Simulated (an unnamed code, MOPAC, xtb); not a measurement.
Diatomic PH, multiplicity 3 (the spin of the measured ground state).

Constants: fifth-degree fit in 1/R to seven points, most abundant isotopes. In def2 and cc sets the state is the lowest found near the PBE0 minimum, followed along R.

The values were computed with the unnamed code; MOPAC for PM6 (differences of heats of formation); xtb for the GFN methods. Each number belongs to the level named beside it. The GFN methods have no spin term and hold the electronic entropy of 300 K.

```tsv
level	r_e (Å)	ω_e (cm⁻¹)	α_e (cm⁻¹)	B_e (cm⁻¹)	D_e (eV)	dipole (D)
PM6	1.454	2736	0.12	8.17	-	-
GFN1-xTB	1.418	2222	0.29	8.59	-	-
GFN2-xTB	1.399	2287	0.41	8.83	-	-
SVWN5/def2-TZVPP	1.442	2283	0.24	8.31	3.63	0.49
PBE/def2-TZVPP	1.440	2288	0.24	8.33	3.25	0.45
r2SCAN/def2-TZVPP	1.427	2363	0.24	8.48	3.27	0.51
B97M-V/def2-TZVPP	1.426	2340	0.24	8.49	3.38	0.45
B3LYP/def2-TZVPP	1.428	2342	0.24	8.47	3.34	0.44
PBE0/def2-TZVPP	1.428	2373	0.23	8.47	3.21	0.49
BHLYP/def2-TZVPP	1.416	2431	0.23	8.62	3.27	0.48
CAM-B3LYP/def2-TZVPP	1.423	2388	0.23	8.53	3.33	0.47
wB97X-V/def2-TZVPP	1.424	2408	0.22	8.51	3.33	0.51
wB97M-V/def2-TZVPP	1.421	2390	0.23	8.55	3.28	0.43
B2PLYP/def2-TZVPP	1.422	2386	0.24	8.54	3.22	-
CCSD/aug-cc-pV(T+d)Z	1.424	2373	0.25	8.52	-	-
CCSD/def2-TZVPP	1.423	2383	0.24	8.53	3.05	-
CCSD/aug-cc-pV(Q+d)Z	1.422	2388	0.25	8.54	-	-
CCSD/def2-QZVPP	1.421	2390	0.24	8.55	3.12	-
CCSD/aug-cc-pV(5+d)Z	1.421	2389	0.25	8.55	-	-
CCSD(T)/aug-cc-pV(T+d)Z	1.426	2353	0.25	8.49	-	-
CCSD(T)/def2-TZVPP	1.425	2364	0.25	8.51	3.07	-
CCSD(T)/aug-cc-pV(Q+d)Z	1.424	2367	0.25	8.51	-	-
CCSD(T)/def2-QZVPP	1.424	2370	0.25	8.52	3.14	-
CCSD(T)/aug-cc-pV(5+d)Z	1.424	2368	0.25	8.52	-	-
CCSD(T)/CBS(def2-TZVPP, def2-QZVPP)	1.424	2369	0.25	8.51	-	-
CCSD(T)/CBS(aug-cc-pV(Q+d)Z, aug-cc-pV(5+d)Z)	1.424	2369	0.25	8.52	-	-
```

D_e counts from each atom's lowest state at the same level, without counterpoise or zero-point energy.

Cores are frozen in the correlated methods. CBS: X⁻³ extrapolation of the correlation energy, Hartree–Fock from the larger set. The state that PM6 reach isn't checked.

Measured for the ground state: r_e 1.4223 Å [Huber and Herzberg (1979), NIST Chemistry WebBook]. ω_e 2363.8 cm-1, ω_e x_e 43.907 cm-1, B_e 8.539 cm-1, α_e 0.25339 cm-1 [Irikura, J. Phys. Chem. Ref. Data 36, 389 (2007)]. D_0 3.04 ± 0.022 eV (a handbook's tabulated 298 K bond energy less 3RT/2; such tables hold older values) [Luo, bond dissociation energies, CRC Handbook].
